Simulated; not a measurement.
**H₂Cl (doublet): from Hartree-Fock to the top rungs at distance Cl1–H2 along a hydrogen transfer = 1.569 Å, cc-pVDZ**

How much of the correlation energy of H₂Cl (doublet) does each wave-function method recover here?

Method: cc-pVDZ, core rule «outside noble gas», up to 5 orbitals frozen; program: unnamed code, Gaussian basis.

The runs, in order: UHF; CCSD(T) on ROHF; CCSD(T) on UHF; BCCD(T) on ROHF; CISD; CCSDT(Q) on ROHF; CCSDT(Q) on UHF; CISDTQ; CCSDTQ on ROHF; CCSDTQ on UHF; CASSCF and MRCISD+Q, 3 electrons in 3 orbitals; CASSCF and NEVPT2, 3 electrons in 3 orbitals; CASSCF and MRCISD+Q, 9 electrons in 6 orbitals; CASSCF and NEVPT2, 9 electrons in 6 orbitals; Full CI.

## 1. What is computed

The geometry derives from fragments relaxed apart (PBE0/def2-TZVP) and kept rigid, so it is no stationary point. A hydrogen atom is moved between rigid fragments.

3 atoms, charge 0, spin multiplicity 2.

Atoms are counted from 1 here; the program's logs count them from 0.

Bond lengths: Cl1–H2 1.569 Å, H2–H3 0.745 Å. Angles: Cl1–H2–H3 180.0°.

In the tables R marks a restricted open-shell determinant and U an unrestricted one; 'pair' is the active space of 3 electrons in 3 orbitals; 'valence' is the active space of 9 electrons in 6 orbitals; energies count from the table's Hartree-Fock row.

## 2. UHF

Contents of in.yaml:

```yaml
crystal:
  periodic: [false, false, false]
  atoms:
    - {symbol: Cl, position_ang: [0.000000, 0.000000, -1.294333]}
    - {symbol: H, position_ang: [0.000000, 0.000000, 0.274667]}
    - {symbol: H, position_ang: [0.000000, 0.000000, 1.019667]}
basis:
  gaussian: {orbitals: cc-pVDZ}
magnetization: {spin_polarized: true, initial_magnetization: 1}
hamiltonian: {xc: hf}
output: {orbitals: {seedname: orbitals}}
```

Started as:

```
> dft run in.yaml --threads 1 --pin off --events-out ev --progress --plain --max-ram 3968MiB --backend cpu
```

Output:

```text
Functional definition: HF
  name "HF"
  cite "Fock, Z. Phys. 61, 126 (1930) doi:10.1007/BF01340294"
  parent pbe
  exchange = exact_x
  correlation = 0
280 factors; integrals over basis functions are off by at most 1.2e-3 eV
mean field evaluation 1: about -12531.9620 eV, gradient 7.8e0 eV
mean field evaluation 2: about -12531.9624 eV, gradient 7.8e0 eV
mean field evaluation 4: about -12532.6309 eV, gradient 1.3e0 eV
mean field evaluation 8: about -12532.6595 eV, gradient 6.5e-2 eV
mean field evaluation 16: about -12532.1788 eV, gradient 1.4e0 eV
mean field evaluation 32: about -12531.8026 eV, gradient 5.3e0 eV
mean field -12532.65965035 eV, -460.5667472087 hartree, gradient 1.8e-5 eV, S^2 0.772928; 0 other end points of the search recorded, 0 dependent functions left out
reference -12532.65965035 eV, -460.5667472087 hartree; 10, 9 occupied and 18, 19 virtual orbitals, 280 factors
Total energy: -12532.65965035 eV, -460.5667472087 hartree
```

Run time: 0.15 s. Hardware: 1 thread of AMD EPYC 7R13, shared host.

From the report: ⟨S²⟩ of the determinant 0.773 (pure doublet: 0.75).

## 3. CCSD(T) on ROHF

Changes to in.yaml since step 2:

```diff
@@ -8,4 +8,3 @@
   gaussian: {orbitals: cc-pVDZ}
-magnetization: {spin_polarized: true, initial_magnetization: 1}
-hamiltonian: {xc: hf}
-output: {orbitals: {seedname: orbitals}}
+magnetization: {spin_polarized: false, initial_magnetization: 1}
+correlation: {method: ccsd_t, electrons: outside_noble_gas}
```

Same command.

Output (excerpt; [...] marks lines left out):

```text
Functional definition: HF
  name "HF"
  cite "Fock, Z. Phys. 61, 126 (1930) doi:10.1007/BF01340294"
  parent pbe
[...]
280 factors; integrals over basis functions are off by at most 1.2e-3 eV
[...]
mean field -12532.44360403 eV, -460.5588076527 hartree, gradient 2.5e-6 eV, S^2 0.750000; 5 other end points of the search recorded, 0 dependent functions left out
[...]
determinant -12532.44360403 eV, -460.5588076527 hartree, with singles and doubles -12537.34108855 eV, -460.7387868893 hartree
determinant -12531.32327100 eV, -460.5176361734 hartree, with singles and doubles -12536.04994449 eV, -460.6913382203 hartree
5 core orbitals not correlated: weight in the atoms' cores, before any rotation towards them, 1.000 or more for the frozen orbitals, at most 0.000 for the correlated occupied ones
reference -12532.44360403 eV, -460.5588076527 hartree; 5, 4 occupied and 18, 19 virtual orbitals, 280 factors
second order -4.16962684 eV of doubles, -0.11523312 eV of singles
cycle   1  -4.89748951 eV  change   -5.0e-6 eV  update   1.7e-4
[...]
cycle   6  -4.89750386 eV  change   -2.2e-6 eV  update   8.9e-7
perturbative correction -0.06550600 eV, -0.0024073010 hartree
Total energy: -12537.40661389 eV, -460.7411949009 hartree
```

It took 0.7 s on 1 thread of AMD EPYC 7R13, shared host.

From the report: correlation -4.9630 eV; T1 0.021; largest double amplitude 0.05.

## 4. CCSD(T) on UHF

Changes to in.yaml since step 3:

```diff
@@ -8,3 +8,3 @@
   gaussian: {orbitals: cc-pVDZ}
-magnetization: {spin_polarized: false, initial_magnetization: 1}
+magnetization: {spin_polarized: true, initial_magnetization: 1}
 correlation: {method: ccsd_t, electrons: outside_noble_gas}
```

The command is unchanged.

Output (excerpt; [...] marks lines left out):

```text
Functional definition: HF
  name "HF"
  cite "Fock, Z. Phys. 61, 126 (1930) doi:10.1007/BF01340294"
  parent pbe
[...]
280 factors; integrals over basis functions are off by at most 1.2e-3 eV
[...]
mean field -12532.65965035 eV, -460.5667472087 hartree, gradient 1.3e-6 eV, S^2 0.772929; 5 other end points of the search recorded, 0 dependent functions left out
determinant -12532.65965035 eV, -460.5667472087 hartree, with singles and doubles -12537.34424023 eV, -460.7389027114 hartree
determinant -12531.43587706 eV, -460.5217743697 hartree, with singles and doubles -12536.05271042 eV, -460.6914398664 hartree
5 core orbitals not correlated: weight in the atoms' cores, before any rotation towards them, 1.000 or more for the frozen orbitals, at most 0.000 for the correlated occupied ones
reference -12532.65965035 eV, -460.5667472087 hartree; 5, 4 occupied and 18, 19 virtual orbitals, 280 factors
second order -4.05072599 eV of doubles, -0.00000000 eV of singles
cycle   1  -4.68451762 eV  change    7.2e-5 eV  update   3.0e-4
[...]
cycle   6  -4.68454247 eV  change   -3.3e-6 eV  update   6.5e-7
perturbative correction -0.06236382 eV, -0.0022918281 hartree
Total energy: -12537.40655665 eV, -460.7411927975 hartree
```

It took 0.64 s on 1 thread of AMD EPYC 7R13, shared host.

From the report: ⟨S²⟩ of the determinant 0.773 (pure doublet: 0.75); correlation -4.7469 eV; T1 0.011; largest double amplitude 0.05.

## 5. BCCD(T) on ROHF

Changes to in.yaml since step 4:

```diff
@@ -8,3 +8,3 @@
   gaussian: {orbitals: cc-pVDZ}
-magnetization: {spin_polarized: true, initial_magnetization: 1}
-correlation: {method: ccsd_t, electrons: outside_noble_gas}
+magnetization: {spin_polarized: false, initial_magnetization: 1}
+correlation: {method: bccd_t, electrons: outside_noble_gas}
```

Same command.

Output (excerpt; [...] marks lines left out):

```text
Functional definition: HF
  name "HF"
  cite "Fock, Z. Phys. 61, 126 (1930) doi:10.1007/BF01340294"
  parent pbe
[...]
280 factors; integrals over basis functions are off by at most 1.2e-3 eV
[...]
mean field -12532.44360403 eV, -460.5588076527 hartree, gradient 2.5e-6 eV, S^2 0.750000; 5 other end points of the search recorded, 0 dependent functions left out
[...]
determinant -12532.44360403 eV, -460.5588076527 hartree, with singles and doubles -12537.34108855 eV, -460.7387868893 hartree
determinant -12531.32327100 eV, -460.5176361734 hartree, with singles and doubles -12536.04994449 eV, -460.6913382203 hartree
5 core orbitals not correlated: weight in the atoms' cores, before any rotation towards them, 1.000 or more for the frozen orbitals, at most 0.000 for the correlated occupied ones
reference -12532.44360403 eV, -460.5588076527 hartree; 5, 4 occupied and 18, 19 virtual orbitals, 280 factors
second order -4.16962684 eV of doubles, -0.11523312 eV of singles
cycle   1  -4.90026912 eV  change   -2.8e-3 eV  update   4.6e-3
[...]
cycle   8  -4.89711327 eV  change   -1.8e-6 eV  update   2.4e-6
perturbative correction -0.06568529 eV, -0.0024138898 hartree
Total energy: -12537.40640259 eV, -460.7411871357 hartree
```

Run time: 0.85 s. Hardware: 1 thread of AMD EPYC 7R13, shared host.

From the report: correlation -4.9628 eV; largest double amplitude 0.05.

## 6. CISD

Changes to in.yaml since step 5:

```diff
@@ -9,2 +9,2 @@
 magnetization: {spin_polarized: false, initial_magnetization: 1}
-correlation: {method: bccd_t, electrons: outside_noble_gas}
+correlation: {active_space: {ras: {orbitals: [4, 1, 18], electrons: 9, max_holes: 2, max_particles: 2}, fixed_orbitals: true}}
```

The command is unchanged.

Output:

```text
Functional definition: HF
  name "HF"
  cite "Fock, Z. Phys. 61, 126 (1930) doi:10.1007/BF01340294"
  parent pbe
  exchange = exact_x
  correlation = 0
280 factors; integrals over basis functions are off by at most 1.2e-3 eV
mean field evaluation 1: about -12531.8639 eV, gradient 8.4e0 eV
mean field evaluation 2: about -12531.8643 eV, gradient 8.4e0 eV
mean field evaluation 4: about -12532.4044 eV, gradient 1.1e0 eV
mean field evaluation 8: about -12532.4436 eV, gradient 3.3e-3 eV
mean field evaluation 16: about -12532.3375 eV, gradient 1.8e0 eV
mean field evaluation 32: about -12531.3233 eV, gradient 8.9e-6 eV
mean field -12532.44360403 eV, -460.5588076527 hartree, gradient 2.5e-6 eV, S^2 0.750000; 5 other end points of the search recorded, 0 dependent functions left out
reference -12532.44360403 eV, -460.5588076527 hartree; 10, 9 occupied and 18, 19 virtual orbitals, 280 factors
state -12537.11082443 eV, -460.7303248388 hartree
Total energy: -12537.11082443 eV, -460.7303248388 hartree
```

Wall time 0.6 s (1 thread of AMD EPYC 7R13, shared host).

From the report: 3,800 determinants.

## 7. CCSDT(Q) on ROHF

Changes to in.yaml since step 6:

```diff
@@ -9,2 +9,2 @@
 magnetization: {spin_polarized: false, initial_magnetization: 1}
-correlation: {active_space: {ras: {orbitals: [4, 1, 18], electrons: 9, max_holes: 2, max_particles: 2}, fixed_orbitals: true}}
+correlation: {method: ccsdt_q, electrons: outside_noble_gas}
```

Launched as before.

Output (excerpt; [...] marks lines left out):

```text
Functional definition: HF
  name "HF"
  cite "Fock, Z. Phys. 61, 126 (1930) doi:10.1007/BF01340294"
  parent pbe
[...]
470 factors; integrals over basis functions are off by at most 1.6e-7 eV
[...]
mean field -12532.44361563 eV, -460.5588080789 hartree, gradient 2.6e-6 eV, S^2 0.750000; 5 other end points of the search recorded, 0 dependent functions left out
[...]
determinant -12532.44361563 eV, -460.5588080789 hartree, with singles and doubles -12537.34111612 eV, -460.7387879023 hartree
determinant -12531.32328175 eV, -460.5176365682 hartree, with singles and doubles -12536.04996098 eV, -460.6913388260 hartree
5 core orbitals not correlated: weight in the atoms' cores, before any rotation towards them, 1.000 or more for the frozen orbitals, at most 0.000 for the correlated occupied ones
reference -12532.44361563 eV, -460.5588080789 hartree; 5, 4 occupied and 18, 19 virtual orbitals, 470 factors
second order -4.16965174 eV of doubles, -0.11523303 eV of singles
cycle   1  -4.74995705 eV  change   -4.6e-1 eV  update   4.8e-2
[...]
cycle  12  -4.97203135 eV  change    6.7e-8 eV  update   5.6e-7
perturbative correction -0.00582565 eV, -0.0002140886 hartree
Total energy: -12537.42147263 eV, -460.7417409495 hartree
```

Run time: 4.3 s. Hardware: 1 thread of AMD EPYC 7R13, shared host.

From the report: correlation -4.9779 eV; T1 0.021; largest double amplitude 0.05.

## 8. CCSDT(Q) on UHF

Changes to in.yaml since step 7:

```diff
@@ -8,3 +8,3 @@
   gaussian: {orbitals: cc-pVDZ}
-magnetization: {spin_polarized: false, initial_magnetization: 1}
+magnetization: {spin_polarized: true, initial_magnetization: 1}
 correlation: {method: ccsdt_q, electrons: outside_noble_gas}
```

Launched as before.

Output (excerpt; [...] marks lines left out):

```text
Functional definition: HF
  name "HF"
  cite "Fock, Z. Phys. 61, 126 (1930) doi:10.1007/BF01340294"
  parent pbe
[...]
470 factors; integrals over basis functions are off by at most 1.6e-7 eV
[...]
mean field -12532.65966196 eV, -460.5667476353 hartree, gradient 1.4e-6 eV, S^2 0.772929; 5 other end points of the search recorded, 0 dependent functions left out
determinant -12532.65966196 eV, -460.5667476353 hartree, with singles and doubles -12537.34426782 eV, -460.7389037251 hartree
determinant -12531.43588793 eV, -460.5217747690 hartree, with singles and doubles -12536.05272668 eV, -460.6914404636 hartree
5 core orbitals not correlated: weight in the atoms' cores, before any rotation towards them, 1.000 or more for the frozen orbitals, at most 0.000 for the correlated occupied ones
reference -12532.65966196 eV, -460.5667476353 hartree; 5, 4 occupied and 18, 19 virtual orbitals, 470 factors
second order -4.05075048 eV of doubles, -0.00000000 eV of singles
cycle   1  -4.52417646 eV  change   -4.7e-1 eV  update   4.7e-2
[...]
cycle  13  -4.75625626 eV  change    5.9e-8 eV  update   3.1e-7
perturbative correction -0.00571772 eV, -0.0002101225 hartree
Total energy: -12537.42163595 eV, -460.7417469515 hartree
```

Wall time 3.6 s (1 thread of AMD EPYC 7R13, shared host).

From the report: ⟨S²⟩ of the determinant 0.773 (pure doublet: 0.75); correlation -4.7620 eV; T1 0.011; largest double amplitude 0.05.

## 9. CISDTQ

Changes to in.yaml since step 8:

```diff
@@ -8,3 +8,3 @@
   gaussian: {orbitals: cc-pVDZ}
-magnetization: {spin_polarized: true, initial_magnetization: 1}
-correlation: {method: ccsdt_q, electrons: outside_noble_gas}
+magnetization: {spin_polarized: false, initial_magnetization: 1}
+correlation: {active_space: {ras: {orbitals: [4, 1, 18], electrons: 9, max_holes: 4, max_particles: 4}, fixed_orbitals: true}}
```

Started as:

```
> dft run in.yaml --threads 2 --pin off --events-out ev --progress --plain --max-ram 23808MiB --backend cuda --devices 0, --max-vram 18GiB
```

Output:

```text
Functional definition: HF
  name "HF"
  cite "Fock, Z. Phys. 61, 126 (1930) doi:10.1007/BF01340294"
  parent pbe
  exchange = exact_x
  correlation = 0
280 factors; integrals over basis functions are off by at most 1.2e-3 eV
mean field evaluation 1: about -12531.8639 eV, gradient 8.4e0 eV
mean field evaluation 2: about -12531.8643 eV, gradient 8.4e0 eV
mean field evaluation 4: about -12532.4044 eV, gradient 1.1e0 eV
mean field evaluation 8: about -12532.4436 eV, gradient 3.3e-3 eV
mean field evaluation 16: about -12532.3375 eV, gradient 1.8e0 eV
mean field evaluation 32: about -12531.3233 eV, gradient 8.9e-6 eV
mean field -12532.44360403 eV, -460.5588076527 hartree, gradient 2.5e-6 eV, S^2 0.750000; 5 other end points of the search recorded, 0 dependent functions left out
reference -12532.44360403 eV, -460.5588076527 hartree; 10, 9 occupied and 18, 19 virtual orbitals, 280 factors
state -12537.41394549 eV, -460.7414643323 hartree
Total energy: -12537.41394549 eV, -460.7414643323 hartree
```

It took 2.6 s on 1 × H100 (card shared with other runs) with 2 threads of AMD EPYC 7R13, shared host; peak host memory 0.81 GiB.

From the report: 937,310 determinants.

## 10. CCSDTQ on ROHF

Changes to in.yaml since step 9:

```diff
@@ -9,2 +9,2 @@
 magnetization: {spin_polarized: false, initial_magnetization: 1}
-correlation: {active_space: {ras: {orbitals: [4, 1, 18], electrons: 9, max_holes: 4, max_particles: 4}, fixed_orbitals: true}}
+correlation: {method: ccsdtq, electrons: outside_noble_gas}
```

The command is unchanged.

Output (excerpt; [...] marks lines left out):

```text
Functional definition: HF
  name "HF"
  cite "Fock, Z. Phys. 61, 126 (1930) doi:10.1007/BF01340294"
  parent pbe
[...]
470 factors; integrals over basis functions are off by at most 1.6e-7 eV
[...]
mean field -12532.44361563 eV, -460.5588080789 hartree, gradient 2.6e-6 eV, S^2 0.750000; 5 other end points of the search recorded, 0 dependent functions left out
[...]
determinant -12532.44361563 eV, -460.5588080789 hartree, with singles and doubles -12537.34111537 eV, -460.7387878747 hartree
determinant -12531.32328175 eV, -460.5176365682 hartree, with singles and doubles -12536.04996067 eV, -460.6913388146 hartree
5 core orbitals not correlated: weight in the atoms' cores, before any rotation towards them, 1.000 or more for the frozen orbitals, at most 0.000 for the correlated occupied ones
reference -12532.44361563 eV, -460.5588080789 hartree; 5, 4 occupied and 18, 19 virtual orbitals, 470 factors
second order -4.16965174 eV of doubles, -0.11523303 eV of singles
cycle   1  -4.74995837 eV  change   -4.6e-1 eV  update   4.8e-2
[...]
cycle  13  -4.97823910 eV  change   -4.1e-7 eV  update   4.8e-7
Total energy: -12537.42185473 eV, -460.7417549915 hartree
```

It took 9.5 s on 1 × H100 (card shared with other runs) with 2 threads of AMD EPYC 7R13, shared host; peak host memory 0.84 GiB.

From the report: correlation -4.9782 eV; T1 0.021; largest double amplitude 0.05.

## 11. CCSDTQ on UHF

Changes to in.yaml since step 10:

```diff
@@ -8,3 +8,3 @@
   gaussian: {orbitals: cc-pVDZ}
-magnetization: {spin_polarized: false, initial_magnetization: 1}
+magnetization: {spin_polarized: true, initial_magnetization: 1}
 correlation: {method: ccsdtq, electrons: outside_noble_gas}
```

Same command.

Output (excerpt; [...] marks lines left out):

```text
Functional definition: HF
  name "HF"
  cite "Fock, Z. Phys. 61, 126 (1930) doi:10.1007/BF01340294"
  parent pbe
[...]
470 factors; integrals over basis functions are off by at most 1.6e-7 eV
[...]
mean field -12532.65966196 eV, -460.5667476353 hartree, gradient 1.4e-6 eV, S^2 0.772929; 5 other end points of the search recorded, 0 dependent functions left out
determinant -12532.65966196 eV, -460.5667476353 hartree, with singles and doubles -12537.34426731 eV, -460.7389037063 hartree
determinant -12531.43588793 eV, -460.5217747690 hartree, with singles and doubles -12536.05272611 eV, -460.6914404427 hartree
5 core orbitals not correlated: weight in the atoms' cores, before any rotation towards them, 1.000 or more for the frozen orbitals, at most 0.000 for the correlated occupied ones
reference -12532.65966196 eV, -460.5667476353 hartree; 5, 4 occupied and 18, 19 virtual orbitals, 470 factors
second order -4.05075048 eV of doubles, -0.00000000 eV of singles
cycle   1  -4.52417771 eV  change   -4.7e-1 eV  update   4.8e-2
[...]
cycle  13  -4.76239081 eV  change   -8.3e-7 eV  update   7.9e-7
Total energy: -12537.42205277 eV, -460.7417622696 hartree
```

It took 10 s on 1 × H100 (card shared with other runs) with 2 threads of AMD EPYC 7R13, shared host; peak host memory 0.85 GiB.

From the report: ⟨S²⟩ of the determinant 0.773 (pure doublet: 0.75); correlation -4.7624 eV; T1 0.011; largest double amplitude 0.05.

## 12. CASSCF and MRCISD+Q, 3 electrons in 3 orbitals

Changes to in.yaml since step 11:

```diff
@@ -8,3 +8,3 @@
   gaussian: {orbitals: cc-pVDZ}
-magnetization: {spin_polarized: true, initial_magnetization: 1}
-correlation: {method: ccsdtq, electrons: outside_noble_gas}
+magnetization: {spin_polarized: false, initial_magnetization: 1}
+correlation: {method: fic_mrcisd_q, electrons: outside_noble_gas, active_space: {window: {electrons: 3, orbitals: 3}}}
```

Started as:

```
> dft run in.yaml --threads 1 --pin off --events-out ev --progress --plain --max-ram 3968MiB --backend cpu
```

Output (excerpt; [...] marks lines left out):

```text
Functional definition: HF
  name "HF"
  cite "Fock, Z. Phys. 61, 126 (1930) doi:10.1007/BF01340294"
  parent pbe
[...]
280 factors; integrals over basis functions are off by at most 1.2e-3 eV
[...]
mean field -12532.44360403 eV, -460.5588076527 hartree, gradient 2.5e-6 eV, S^2 0.750000; 5 other end points of the search recorded, 0 dependent functions left out
reference -12532.44360403 eV, -460.5588076527 hartree; 10, 9 occupied and 18, 19 virtual orbitals, 280 factors
state -12533.03354678 eV, -460.5804876487 hartree
contracted CI cycle   1: correlation 0.00000000 eV, 0.0000000000 hartree, residual 1.75e1 eV
contracted CI cycle   2: correlation -4.06034797 eV, -0.1492150357 hartree, residual 2.34e0 eV
contracted CI cycle   3: correlation -4.13994527 eV, -0.1521401826 hartree, residual 5.33e-1 eV
contracted CI cycle   4: correlation -4.14400747 eV, -0.1522894654 hartree, residual 1.23e-1 eV
[...]
contracted CI cycle   5: correlation -4.48626006 eV, -0.1648670162 hartree, residual 6.89e-2 eV
contracted CI cycle   6: correlation -4.48636935 eV, -0.1648710326 hartree, residual 2.73e-2 eV
contracted CI cycle   7: correlation -4.48638262 eV, -0.1648715203 hartree, residual 8.05e-3 eV
contracted CI cycle   8: correlation -4.48638365 eV, -0.1648715581 hartree, residual 2.00e-3 eV
contracted CI cycle   9: correlation -4.48638372 eV, -0.1648715606 hartree, residual 5.55e-4 eV
state -12532.63376181 eV, -460.5657958224 hartree; corrected -12537.43391773 eV, -460.7421982986 hartree
state -12532.63376181 eV, -460.5657958224 hartree; corrected -12537.43391773 eV, -460.7421982986 hartree
the orbitals are reached from a further start. From the first start the search ends at -12533.03354349 eV, -460.5804875281 hartree
WARN: the results are in doubt because another end's mean lies 0.400 eV lower, and its corrected mean 0.010 eV higher
Total energy: -12537.43391773 eV, -460.7421982986 hartree
In doubt: another end's mean lies 0.400 eV lower, and its corrected mean 0.010 eV higher
```

It took 0.69 s on 1 thread of AMD EPYC 7R13, shared host.

From the report: 9 determinants; active occupations 1.99, 1.00, 0.01. The program marks this result as in doubt; its last lines say why.

## 13. CASSCF and NEVPT2, 3 electrons in 3 orbitals

Changes to in.yaml since step 12:

```diff
@@ -9,2 +9,2 @@
 magnetization: {spin_polarized: false, initial_magnetization: 1}
-correlation: {method: fic_mrcisd_q, electrons: outside_noble_gas, active_space: {window: {electrons: 3, orbitals: 3}}}
+correlation: {method: sc_nevpt2, electrons: outside_noble_gas, active_space: {window: {electrons: 3, orbitals: 3}}}
```

Same command.

Output (excerpt; [...] marks lines left out):

```text
Functional definition: HF
  name "HF"
  cite "Fock, Z. Phys. 61, 126 (1930) doi:10.1007/BF01340294"
  parent pbe
[...]
280 factors; integrals over basis functions are off by at most 1.2e-3 eV
[...]
mean field -12532.44360403 eV, -460.5588076527 hartree, gradient 2.5e-6 eV, S^2 0.750000; 5 other end points of the search recorded, 0 dependent functions left out
reference -12532.44360403 eV, -460.5588076527 hartree; 10, 9 occupied and 18, 19 virtual orbitals, 280 factors
state -12533.03354678 eV, -460.5804876487 hartree
state -12533.03354678 eV, -460.5804876487 hartree; corrected -12536.79050735 eV, -460.7185534034 hartree
state -12532.63376181 eV, -460.5657958224 hartree
state -12532.63376181 eV, -460.5657958224 hartree; corrected -12536.72218852 eV, -460.7160427326 hartree
state -12533.03354678 eV, -460.5804876487 hartree; corrected -12536.79050735 eV, -460.7185534034 hartree
Total energy: -12536.79050735 eV, -460.7185534034 hartree
```

It took 0.42 s on 1 thread of AMD EPYC 7R13, shared host.

From the report: 9 determinants; active occupations 1.98, 1.00, 0.02.

(Part 1 of 2 ends here.)
